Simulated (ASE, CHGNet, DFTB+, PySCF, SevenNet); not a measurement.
Cohesive energy of diamond: levels of theory against measurement

Reference value: 7.55 eV/atom (measured, static lattice: zero-point vibration energy added; as tabulated in Mejia-Rodriguez and Trickey (2018), arXiv:1807.09216).

Q: What do EMT (set for H, C, N, O), DFTB cp2k-nonscc, CHGNet 0.3.0, SevenNet-l3i5, PBE, Hartree–Fock, MP2, CCSD, CCSD(T) give, and how far is each from the reference?

A: 
```tsv
level (code)	value (eV/atom)	cell (Å³/atom)	error (eV/atom)
EMT (set for H, C, N, O) (ASE)	3.43	4.47	-4.12
DFTB cp2k-nonscc (DFTB+)	9.26	5.68	+1.71
CHGNet 0.3.0	6.87	5.70	-0.68
SevenNet-l3i5	7.19	5.69	-0.36
PBE (PySCF)	7.72 ± 0.04	5.70	+0.17
Hartree–Fock (PySCF)	5.36 ± 0.1	5.59	-2.19
MP2 (PySCF)	8.10 ± 0.1	5.53	+0.55
CCSD (PySCF)	7.53 ± 0.1	5.55	-0.02
CCSD(T) (PySCF)	7.69 ± 0.1	5.60	+0.14
```

Leaving aside EMT (set for H, C, N, O) (doubt noted below), DFTB cp2k-nonscc (doubt noted below), CHGNet 0.3.0 (doubt noted below), SevenNet-l3i5 (doubt noted below): Of the ranked levels CCSD (-0.02 eV/atom) comes nearest by the printed values, but the bars leave its order against CCSD(T) and PBE open. Among them Hartree–Fock (-2.19 eV/atom) misses by most. Within 0.3 eV/atom: PBE, CCSD, CCSD(T).

A ± on a computed value is a rough bar: the spread of its extrapolation, a floor set from checks against published values, or a statistical error. EMT (set for H, C, N, O): the source marks these parameters as not for serious use. EMT (set for H, C, N, O): energies are counted from a bulk reference crystal, so the free atom lies above zero by construction, and its energy is subtracted here. DFTB cp2k-nonscc: the free atoms are run in the same model without spin. DFTB cp2k-nonscc: this tight-binding set is not self-consistent in the charges. CHGNet 0.3.0, SevenNet-l3i5: free atoms can lie outside what these potentials were trained on. Each level is taken at its own relaxed cell.

Empirical potentials (EMT (set for H, C, N, O)) are fitted to chosen data: where that held the value shown, agreement is built in, and what lay outside the fit can be far off. Machine-learned potentials (CHGNet 0.3.0, SevenNet-l3i5) are trained on DFT data: a solid inside that data is no test of them.

Differences are worked out from the printed values.
